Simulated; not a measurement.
Question: CaF$_{2}$ (fluorite, Fm-3m) is relaxed with LDA (plane waves, PAW). What lattice parameters of the conventional cell result?

Answer: a = 5.326 Å.

Question: Is it a metal or does it have a gap at this level?

Answer: A gap of 7.38 eV, indirect.

Measured, for comparison: gap (eV) 11.80 [indirect; temperature not stated; as given in E. Cadelano, G. Cappellini, The European Physical Journal B (2011), arXiv:1107.5962] against 7.38; a (Å) 5.466 [temperature not stated; as given in M. Råsander, M. A. Moram, The Journal of Chemical Physics (2015), arXiv:1505.02379] against 5.326. The calculation is for a static lattice.

The cell was relaxed with LDA under the symmetry of its start.

Potentials: the earlier of the program's two PAW sets. The files were generated under PBE; for other functionals the program regenerates the frozen cores, and for LDA and PBEsol the local potential too.
